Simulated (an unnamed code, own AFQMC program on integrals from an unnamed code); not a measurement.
**Si₂H₂ (singlet): AFQMC on the coupled-cluster ladder at distance Si1–Si2 = 3.004 Å, cc-pVDZ**

Aim: compute Si₂H₂ (singlet) with auxiliary-field quantum Monte Carlo on the same integrals as coupled cluster, and set the energies side by side.

Method: cc-pVDZ, frozen cores; program: unnamed code, Gaussian basis, and an in-house AFQMC program on its integrals; all values are calculated.

The runs, in order: PBE (unrestricted); r2SCAN (unrestricted); PBE0 (unrestricted); B3LYP (unrestricted); wB97M-V (unrestricted); B2PLYP (unrestricted); CCSD(T) on RHF; CCSDT(Q) on RHF; Phaseless AFQMC, CISD trial on RHF; Phaseless AFQMC, single-determinant trial on RHF; UHF; CCSD(T) on UHF; CCSDT(Q) on UHF; Phaseless AFQMC, CISD trial on UHF.

3 further runs of the same task are left out: 3 that didn't finish.

## Step 1: The system

The geometry derives from a PBE0/def2-TZVP stationary point (not a proven minimum). One bond is set to the value named and the two fragments are kept rigid.

4 atoms, charge 0, spin multiplicity 1.

Atoms are counted from 1 here; the program's logs count them from 0.

Bond lengths: Si1–H3 1.488 Å, Si1–H4 1.488 Å. Angles: H3–Si1–H4 112.4°.

## Step 2: PBE (unrestricted)

The input, in.yaml:

```yaml
crystal:
  periodic: [false, false, false]
  atoms:
    - {symbol: Si, position_ang: [0.000000, 0.000000, 1.421278]}
    - {symbol: Si, position_ang: [0.000000, 0.000000, -1.582722]}
    - {symbol: H, position_ang: [0.000000, 1.236053, 2.249270]}
    - {symbol: H, position_ang: [0.000000, -1.236053, 2.249270]}
basis:
  gaussian: {orbitals: cc-pVDZ}
magnetization: {spin_polarized: true, initial_magnetization: 0}
hamiltonian: {xc: {name: PBE}}
output: {orbitals: {seedname: orbitals}}
```

The run is started by

```sh
> dft run in.yaml --threads 1 --pin off --events-out ev --progress --plain --max-ram 1382MiB
```

The program printed:

```text
Functional definition: PBE
  name "PBE"
  cite "Perdew, Burke & Ernzerhof, Phys. Rev. Lett. 77, 3865 (1996) doi:10.1103/PhysRevLett.77.3865"
  parent pbe
  parameter kappa = 0.804
  parameter beta = 0.06672455060314922
  exchange = pbe_x(kappa = kappa, mu = beta*pi^2/3)
  correlation = pbe_c(beta = beta)
456 factors; integrals over basis functions are off by at most 1.1e-3 eV
mean field evaluation 1: about -15768.2396 eV, gradient 2.2e1 eV
mean field evaluation 2: about -15668.3979 eV, gradient 6.9e1 eV
mean field evaluation 4: about -15770.4141 eV, gradient 1.4e1 eV
mean field evaluation 8: about -15774.6959 eV, gradient 2.1e0 eV
mean field evaluation 16: about -15774.7543 eV, gradient 3.5e-1 eV
mean field evaluation 32: about -15775.0164 eV, gradient 5.9e-3 eV
mean field evaluation 64: about -15768.2396 eV, gradient 2.2e1 eV
mean field evaluation 96: about -15774.8459 eV, gradient 1.2e-1 eV
mean field evaluation 128: about -15774.8467 eV, gradient 4.2e-3 eV
mean field evaluation 160: about -15775.0161 eV, gradient 5.9e-2 eV
mean field evaluation 192: about -15774.9935 eV, gradient 7.3e-1 eV
mean field evaluation 224: about -15774.9901 eV, gradient 2.3e-1 eV
mean field -15775.01636100 eV, -579.7211585767 hartree, gradient 3.4e-7 eV, S^2 0.993901; 16 other end points of the search recorded, 0 dependent functions left out
reference -15775.01639353 eV, -579.7211597722 hartree; 15, 15 occupied and 31, 31 virtual orbitals, 456 factors
Total energy: -15775.01639353 eV, -579.7211597722 hartree
```

Wall time 9.5 s (1 thread of Intel Xeon Platinum 8488C (Sapphire Rapids), shared host).

From the report: ⟨S²⟩ of the determinant 0.994 (pure singlet: 0.00). The determinant is far from a pure spin state, so its energy mixes those of several spin states (harmless only where they are near-degenerate, as at dissociation).

## Step 3: r2SCAN (unrestricted)

Changes to in.yaml since step 2:

```diff
@@ -10,3 +10,2 @@
 magnetization: {spin_polarized: true, initial_magnetization: 0}
-hamiltonian: {xc: {name: PBE}}
-output: {orbitals: {seedname: orbitals}}
+hamiltonian: {xc: {name: r2SCAN}}
```

Launched as before.

The program printed, shortened:

```text
Functional definition: r2SCAN
  name "r2SCAN"
  cite "Furness, Kaplan, Ning, Perdew & Sun, J. Phys. Chem. Lett. 11, 8208 (2020) doi:10.1021/acs.jpclett.0c02405"
  cite "Furness, Kaplan, Ning, Perdew & Sun, J. Phys. Chem. Lett. 11, 9248 (2020) doi:10.1021/acs.jpclett.0c03077"
  parent r2scan
[...]
456 factors; integrals over basis functions are off by at most 1.1e-3 eV
[...]
mean field -15781.56861731 eV, -579.9619495546 hartree, gradient 6.2e-6 eV, S^2 1.030914; 10 other end points of the search recorded, 0 dependent functions left out
reference -15781.56862786 eV, -579.9619499423 hartree; 15, 15 occupied and 31, 31 virtual orbitals, 456 factors
Total energy: -15781.56862786 eV, -579.9619499423 hartree
```

Run time: 11 s. Hardware: 1 thread of Intel Xeon Platinum 8488C (Sapphire Rapids), shared host.

From the report: ⟨S²⟩ of the determinant 1.031 (pure singlet: 0.00). The determinant is far from a pure spin state, so its energy mixes those of several spin states (harmless only where they are near-degenerate, as at dissociation).

## Step 4: PBE0 (unrestricted)

Changes to in.yaml since step 3:

```diff
@@ -10,2 +10,3 @@
 magnetization: {spin_polarized: true, initial_magnetization: 0}
-hamiltonian: {xc: {name: r2SCAN}}
+hamiltonian: {xc: {name: PBE0}}
+output: {orbitals: {seedname: orbitals}}
```

Same command.

The program printed, shortened:

```text
Functional definition: PBE0
  name "PBE0"
  cite "Adamo & Barone, J. Chem. Phys. 110, 6158 (1999) doi:10.1063/1.478522"
  cite "Perdew, Burke & Ernzerhof, Phys. Rev. Lett. 77, 3865 (1996) doi:10.1103/PhysRevLett.77.3865"
  parent pbe
[...]
456 factors; integrals over basis functions are off by at most 1.1e-3 eV
[...]
mean field -15776.36965797 eV, -579.7708913229 hartree, gradient 1.3e-6 eV, S^2 1.026266; 9 other end points of the search recorded, 0 dependent functions left out
reference -15776.36968236 eV, -579.7708922192 hartree; 15, 15 occupied and 31, 31 virtual orbitals, 456 factors
Total energy: -15776.36968236 eV, -579.7708922192 hartree
```

Wall time 6.5 s (1 thread of Intel Xeon Platinum 8488C (Sapphire Rapids), shared host).

From the report: ⟨S²⟩ of the determinant 1.026 (pure singlet: 0.00). The determinant is far from a pure spin state, so its energy mixes those of several spin states (harmless only where they are near-degenerate, as at dissociation).

## Step 5: B3LYP (unrestricted)

Changes to in.yaml since step 4:

```diff
@@ -10,3 +10,2 @@
 magnetization: {spin_polarized: true, initial_magnetization: 0}
-hamiltonian: {xc: {name: PBE0}}
-output: {orbitals: {seedname: orbitals}}
+hamiltonian: {xc: {name: B3LYP}}
```

Same command.

The program printed, shortened:

```text
Functional definition: B3LYP
  name "B3LYP"
  cite "Stephens, Devlin, Chabalowski & Frisch, J. Phys. Chem. 98, 11623 (1994) doi:10.1021/j100096a001"
  cite "Becke, Phys. Rev. A 38, 3098 (1988) doi:10.1103/PhysRevA.38.3098"
  cite "Lee, Yang & Parr, Phys. Rev. B 37, 785 (1988) doi:10.1103/PhysRevB.37.785"
  cite "Vosko, Wilk & Nusair, Can. J. Phys. 58, 1200 (1980) doi:10.1139/p80-159"
[...]
456 factors; integrals over basis functions are off by at most 1.1e-3 eV
[...]
mean field -15784.24518242 eV, -580.0603115083 hartree, gradient 1.6e-6 eV, S^2 1.015133; 12 other end points of the search recorded, 0 dependent functions left out
reference -15784.24540271 eV, -580.0603196039 hartree; 15, 15 occupied and 31, 31 virtual orbitals, 456 factors
Total energy: -15784.24540271 eV, -580.0603196039 hartree
```

Wall time 6.5 s (1 thread of Intel Xeon Platinum 8488C (Sapphire Rapids), shared host).

From the report: ⟨S²⟩ of the determinant 1.015 (pure singlet: 0.00). The determinant is far from a pure spin state, so its energy mixes those of several spin states (harmless only where they are near-degenerate, as at dissociation).

## Step 6: wB97M-V (unrestricted)

Changes to in.yaml since step 5:

```diff
@@ -10,2 +10,3 @@
 magnetization: {spin_polarized: true, initial_magnetization: 0}
-hamiltonian: {xc: {name: B3LYP}}
+hamiltonian: {xc: {name: wB97M-V}}
+output: {orbitals: {seedname: orbitals}}
```

Launched as before.

The program printed, shortened:

```text
Functional definition: wB97M-V
  name "wB97M-V"
  cite "Mardirossian & Head-Gordon, J. Chem. Phys. 144, 214110 (2016) doi:10.1063/1.4952647"
  cite "Becke, J. Chem. Phys. 107, 8554 (1997) doi:10.1063/1.475007"
  cite "Vydrov & Van Voorhis, J. Chem. Phys. 133, 244103 (2010) doi:10.1063/1.3521275"
  # Of w^i u^j: cxij and so on, Table III.
[...]
  gx(w, u) = 1 - cx + cx01*u + cx10*w
  gss(w, u) = css00 + css04*u^4 + css10*w + css20*w^2 + css43*w^4*u^3
  gos(w, u) = cos00 + cos10*w + (cos20 + cos21*u)*w^2 + (cos60 + cos61*u)*w^6
[...]
      + integral(e_c_pw_mod_opposite_spin*gos(b97_w_opposite, b97_u_opposite)) + vv10(b, c)
456 factors; integrals over basis functions are off by at most 1.1e-3 eV
166 factors; integrals over basis functions are off by at most 1.5e-5 eV
[...]
mean field -15781.51440473 eV, -579.9599572793 hartree, gradient 9.1e-6 eV, S^2 1.020022; 8 other end points of the search recorded, 0 dependent functions left out
reference -15781.51444017 eV, -579.9599585815 hartree; 15, 15 occupied and 31, 31 virtual orbitals, 456 factors
Total energy: -15781.51444017 eV, -579.9599585815 hartree
```

Run time: 23 s. Hardware: 1 thread of Intel Xeon Platinum 8488C (Sapphire Rapids), shared host.

From the report: ⟨S²⟩ of the determinant 1.020 (pure singlet: 0.00). The determinant is far from a pure spin state, so its energy mixes those of several spin states (harmless only where they are near-degenerate, as at dissociation).

## Step 7: B2PLYP (unrestricted)

Changes to in.yaml since step 6:

```diff
@@ -10,3 +10,3 @@
 magnetization: {spin_polarized: true, initial_magnetization: 0}
-hamiltonian: {xc: {name: wB97M-V}}
-output: {orbitals: {seedname: orbitals}}
+hamiltonian: {xc: {name: B2PLYP}}
+correlation: {electrons: outside_noble_gas}
```

Same command.

The program printed, shortened:

```text
Functional definition: B2PLYP
  name "B2PLYP"
  cite "Grimme, J. Chem. Phys. 124, 034108 (2006) doi:10.1063/1.2148954"
  cite "Becke, Phys. Rev. A 38, 3098 (1988) doi:10.1103/PhysRevA.38.3098"
  cite "Lee, Yang & Parr, Phys. Rev. B 37, 785 (1988) doi:10.1103/PhysRevB.37.785"
[...]
456 factors; integrals over basis functions are off by at most 1.1e-3 eV
[...]
mean field -15774.61118636 eV, -579.7062686831 hartree, gradient 5.6e-6 eV, S^2 1.053232; 14 other end points of the search recorded, 0 dependent functions left out
10 core orbitals not correlated: weight in the atoms' cores, before any rotation towards them, 1.000 or more for the frozen orbitals, at most 0.000 for the correlated occupied ones
reference -15774.61132573 eV, -579.7062738049 hartree; 5, 5 occupied and 31, 31 virtual orbitals, 456 factors
second order -5.33581811 eV of doubles, -0.00000000 eV of singles
Total energy: -15776.05199662 eV, -579.7592174836 hartree
```

Wall time 9.5 s (1 thread of Intel Xeon Platinum 8488C (Sapphire Rapids), shared host).

From the report: ⟨S²⟩ of the determinant 1.053 (pure singlet: 0.00). The determinant is far from a pure spin state, so its energy mixes those of several spin states (harmless only where they are near-degenerate, as at dissociation).

## Step 8: CCSD(T) on RHF

Changes to in.yaml since step 7:

```diff
@@ -9,4 +9,3 @@
   gaussian: {orbitals: cc-pVDZ}
-magnetization: {spin_polarized: true, initial_magnetization: 0}
-hamiltonian: {xc: {name: B2PLYP}}
-correlation: {electrons: outside_noble_gas}
+magnetization: {spin_polarized: false}
+correlation: {method: ccsd_t, electrons: outside_noble_gas, hamiltonian_folder: ham}
```

Same command.

The program printed, shortened:

```text
Functional definition: HF
  name "HF"
  cite "Fock, Z. Phys. 61, 126 (1930) doi:10.1007/BF01340294"
  parent pbe
[...]
456 factors; integrals over basis functions are off by at most 1.1e-3 eV
[...]
mean field -15751.00391745 eV, -578.8387175525 hartree, gradient 2.5e-6 eV, S^2 0.000000; 11 other end points of the search recorded, 0 dependent functions left out; unrestricted orbitals would lower it
determinant -15751.00391745 eV, -578.8387175525 hartree, with singles and doubles -15757.14645506 eV, -579.0644516460 hartree
determinant -15750.43330695 eV, -578.8177480031 hartree, with singles and doubles -15755.85080209 eV, -579.0168372775 hartree
determinant -15747.56439717 eV, -578.7123175136 hartree, with singles and doubles -15753.25463490 eV, -578.9214298930 hartree
determinant -15745.66541649 eV, -578.6425312608 hartree, with singles and doubles -15751.37803118 eV, -578.8524659782 hartree
10 core orbitals not correlated: weight in the atoms' cores, before any rotation towards them, 1.000 or more for the frozen orbitals, at most 0.000 for the correlated occupied ones
reference -15751.00391745 eV, -578.8387175525 hartree; 5, 5 occupied and 31, 31 virtual orbitals, 456 factors
second order -4.65192989 eV of doubles, -0.00000000 eV of singles
cycle   1  -6.14657947 eV  change   -4.0e-3 eV  update   8.5e-3
[...]
cycle  11  -6.15179908 eV  change   -7.4e-6 eV  update   5.4e-6
perturbative correction -0.52396991 eV, -0.0192555392 hartree
Total energy: -15757.67968644 eV, -579.0840475379 hartree
```

Wall time 1.3 s (1 thread of Intel Xeon Platinum 8488C (Sapphire Rapids), shared host).

From the report: correlation -6.6758 eV; T1 0.108; largest double amplitude 0.31.

This run also writes the integrals to the folder ham.

## Step 9: CCSDT(Q) on RHF

Changes to in.yaml since step 8:

```diff
@@ -10,2 +10,2 @@
 magnetization: {spin_polarized: false}
-correlation: {method: ccsd_t, electrons: outside_noble_gas, hamiltonian_folder: ham}
+correlation: {method: ccsdt_q, electrons: outside_noble_gas}
```

The command is unchanged.

The program printed, shortened:

```text
Functional definition: HF
  name "HF"
  cite "Fock, Z. Phys. 61, 126 (1930) doi:10.1007/BF01340294"
  parent pbe
[...]
862 factors; integrals over basis functions are off by at most 2.0e-7 eV
[...]
mean field -15751.00393136 eV, -578.8387180634 hartree, gradient 2.1e-6 eV, S^2 0.000000; 11 other end points of the search recorded, 0 dependent functions left out; unrestricted orbitals would lower it
[...]
determinant -15751.00393136 eV, -578.8387180634 hartree, with singles and doubles -15757.14646230 eV, -579.0644519119 hartree
determinant -15750.43332700 eV, -578.8177487399 hartree, with singles and doubles -15755.85083392 eV, -579.0168384474 hartree
determinant -15747.56441647 eV, -578.7123182228 hartree, with singles and doubles -15753.25468435 eV, -578.9214317104 hartree
determinant -15745.66547048 eV, -578.6425332446 hartree, with singles and doubles -15751.37810069 eV, -578.8524685328 hartree
unrestricted determinant -15752.31972216 eV, -578.8870724834 hartree, S^2 1.3157
10 core orbitals not correlated: weight in the atoms' cores, before any rotation towards them, 1.000 or more for the frozen orbitals, at most 0.000 for the correlated occupied ones
reference -15751.00393136 eV, -578.8387180634 hartree; 5, 5 occupied and 31, 31 virtual orbitals, 862 factors
second order -4.65197053 eV of doubles, -0.00000000 eV of singles
cycle   1  -5.38524184 eV  change   -7.3e-1 eV  update   1.8e-1
[...]
cycle  24  -6.66777302 eV  change   -4.6e-7 eV  update   4.2e-7
perturbative correction -0.10491357 eV, -0.0038555026 hartree
Total energy: -15757.77661795 eV, -579.0876097050 hartree
```

It took 8 s on 1 thread of Intel Xeon Platinum 8488C (Sapphire Rapids), shared host.

From the report: correlation -6.7727 eV; T1 0.123; largest double amplitude 0.46.

## Step 10: Phaseless AFQMC, CISD trial on RHF

It reads the integrals that the CCSD(T) run on this determinant wrote.

The run is started by

```sh
> afqmc ham --method phaseless --trial cisd --walkers 60 --populations 1 --least-time 40 --time-step 0.005 --steps-per-block 50 --equilibration-blocks 40 --max-blocks 300 --target-error 0.00076 --factor-cut 1e-05 --seed 8974 --release-times 0.24,0.51,0.99,1.62,2.4 --release-step 0.03 --release-every 4 --taylor-order 6
```

The program printed:

```text
orbitals 36  electrons 5 5  factors 255 of 456
reference energy -578.83871755 Eh
CCSD correlation -0.22607396 Eh in 15 cycles, weight of the determinant in the CISD state 0.6470
energy of the start -579.064791 Eh
 block  time / (1/Eh)  mean weight  energy / Eh
     1     0.250  1.0004  -579.060626
     2     0.500  1.0004  -579.060403
     3     0.750  0.9995  -579.062577
     4     1.000  0.9995  -579.065125
     5     1.250  1.0002  -579.069775
     6     1.500  1.0000  -579.067520
     7     1.750  0.9985  -579.070108
     8     2.000  1.0001  -579.073940
     9     2.250  0.9992  -579.078095
    10     2.500  0.9991  -579.082881
    11     2.750  0.9986  -579.086256
    16     4.000  0.9990  -579.078902
    21     5.250  0.9985  -579.077312
    26     6.500  0.9996  -579.104711
    31     7.750  0.9986  -579.077455
    36     9.000  1.0004  -579.090881
    41    10.250  1.0003  -579.080539
    46    11.500  1.0006  -579.075124
    51    12.750  1.0006  -579.072617
    56    14.000  0.9989  -579.073553
    61    15.250  0.9996  -579.079413
    66    16.500  0.9986  -579.076143
    71    17.750  0.9993  -579.074927
    76    19.000  0.9997  -579.084152
    81    20.250  0.9993  -579.082583
    86    21.500  1.0005  -579.075411
    91    22.750  1.0006  -579.071078
    96    24.000  0.9994  -579.079640
   101    25.250  1.0002  -579.080948
   106    26.500  0.9991  -579.092601
   111    27.750  1.0005  -579.084931
   116    29.000  1.0013  -579.074701
   121    30.250  0.9996  -579.075320
   126    31.500  1.0001  -579.084917
   131    32.750  0.9994  -579.077093
   136    34.000  0.9999  -579.079497
   141    35.250  1.0004  -579.082042
   146    36.500  1.0020  -579.091214
   151    37.750  0.9993  -579.081938
   156    39.000  0.9990  -579.071584
   161    40.250  0.9987  -579.083636
   166    41.500  1.0002  -579.074925
   171    42.750  0.9998  -579.075893
   176    44.000  0.9996  -579.101665
   181    45.250  1.0008  -579.086552
   186    46.500  0.9996  -579.078757
   191    47.750  0.9994  -579.074130
   196    49.000  1.0009  -579.078861
   201    50.250  1.0028  -579.078744
   206    51.500  1.0000  -579.092005
blocks merged  error / Eh  count
     1  0.000501  170
     2  0.000587  85
     4  0.000705  42
     8  0.000736  21
    16  0.000722  10
released: time / (1/Eh)  energy / Eh  error  mean overlap
  0.24  -579.080203  0.000963  0.9976
  0.51  -579.080282  0.001244  0.9967
  0.99  -579.080843  0.001257  0.9977
  1.62  -579.079250  0.001409  1.0283
  2.40  -579.083258  0.001521  1.0474
energy -579.080863 +/- 0.000736 Eh
```

Energy -15757.5930 ± 0.0200 eV. Caveats: constraint bias not in the error.

## Step 11: Phaseless AFQMC, single-determinant trial on RHF

It reads the integrals that the CCSD(T) run on this determinant wrote.

The run is started by

```sh
> afqmc ham --method phaseless --trial hf --walkers 120 --populations 1 --least-time 40 --time-step 0.005 --steps-per-block 20 --equilibration-blocks 160 --max-blocks 600 --target-error 0.00228 --factor-cut 1e-05 --seed 514 --taylor-order 6
```

The program printed:

```text
orbitals 36  electrons 5 5  factors 255 of 456
reference energy -578.83871755 Eh
CCSD correlation -0.22607396 Eh in 15 cycles, weight of the determinant in the CISD state 0.6470
energy of the start -578.838717 Eh
 block  time / (1/Eh)  mean weight  energy / Eh
     1     0.100  1.0007  -578.867346
     2     0.200  0.9997  -578.887715
     3     0.300  1.0009  -578.907495
     4     0.400  1.0013  -578.919486
     5     0.500  1.0008  -578.932092
     6     0.600  0.9994  -578.943549
     7     0.700  1.0012  -578.956132
     8     0.800  1.0002  -578.962369
     9     0.900  1.0001  -578.977650
    10     1.000  1.0006  -578.977656
    15     1.500  1.0002  -579.018606
    29     2.900  0.9990  -579.040486
    43     4.300  1.0016  -579.043103
    57     5.700  1.0004  -579.073970
    71     7.100  0.9993  -579.074856
    85     8.500  0.9990  -579.066445
    99     9.900  0.9990  -579.066713
   113    11.300  0.9992  -579.065699
   127    12.700  0.9991  -579.043097
   141    14.100  1.0006  -579.075313
   155    15.500  0.9999  -579.075771
   169    16.900  1.0010  -579.057965
   183    18.300  1.0011  -579.087251
   197    19.700  1.0016  -579.063504
   211    21.100  1.0006  -579.063207
   225    22.500  1.0001  -579.088214
   239    23.900  1.0001  -579.082124
   253    25.300  0.9996  -579.082959
   267    26.700  0.9996  -579.074043
   281    28.100  0.9985  -579.061724
   295    29.500  0.9993  -579.064249
   309    30.900  0.9997  -579.042699
   323    32.300  0.9994  -579.044058
   337    33.700  1.0013  -579.071945
   351    35.100  0.9995  -579.096112
   365    36.500  1.0000  -579.072030
   379    37.900  0.9998  -579.080870
   393    39.300  0.9997  -579.073809
   407    40.700  0.9990  -579.072163
   421    42.100  0.9994  -579.094539
   435    43.500  1.0027  -579.068748
   449    44.900  0.9995  -579.071304
   463    46.300  1.0009  -579.092903
   477    47.700  0.9997  -579.074677
   491    49.100  1.0007  -579.109490
   505    50.500  1.0014  -579.119639
   519    51.900  0.9999  -579.054384
   533    53.300  0.9982  -579.080963
   547    54.700  0.9995  -579.075111
blocks merged  error / Eh  count
     1  0.000882  400
     2  0.001168  200
     4  0.001536  100
     8  0.001908  50
    16  0.002207  25
    32  0.002837  12
energy -579.075923 +/- 0.002207 Eh
```

Energy -15757.4586 ± 0.0601 eV. Caveats: constraint bias not in the error. The error still grows with block length (0.0519 to 0.0772 eV), so the bar may be too small.

## Step 12: UHF

Changes to in.yaml since step 9:

```diff
@@ -9,3 +9,4 @@
   gaussian: {orbitals: cc-pVDZ}
-magnetization: {spin_polarized: false}
-correlation: {method: ccsdt_q, electrons: outside_noble_gas}
+magnetization: {spin_polarized: true, initial_magnetization: 0}
+hamiltonian: {xc: hf}
+output: {orbitals: {seedname: orbitals}}
```

The run is started by

```sh
> dft run in.yaml --threads 1 --pin off --events-out ev --progress --plain --max-ram 1382MiB
```

The program printed, shortened:

```text
Functional definition: HF
  name "HF"
  cite "Fock, Z. Phys. 61, 126 (1930) doi:10.1007/BF01340294"
  parent pbe
[...]
456 factors; integrals over basis functions are off by at most 1.1e-3 eV
[...]
mean field -15752.31969787 eV, -578.8870715910 hartree, gradient 1.1e-6 eV, S^2 1.315641; 12 other end points of the search recorded, 0 dependent functions left out
reference -15752.31969787 eV, -578.8870715910 hartree; 15, 15 occupied and 31, 31 virtual orbitals, 456 factors
Total energy: -15752.31969787 eV, -578.8870715910 hartree
```

It took 2.3 s on 1 thread of Intel Xeon Platinum 8488C (Sapphire Rapids), shared host.

From the report: ⟨S²⟩ of the determinant 1.316 (pure singlet: 0.00). The determinant is far from a pure spin state, so its energy mixes those of several spin states (harmless only where they are near-degenerate, as at dissociation).

(Continued in part 2 of 2.)
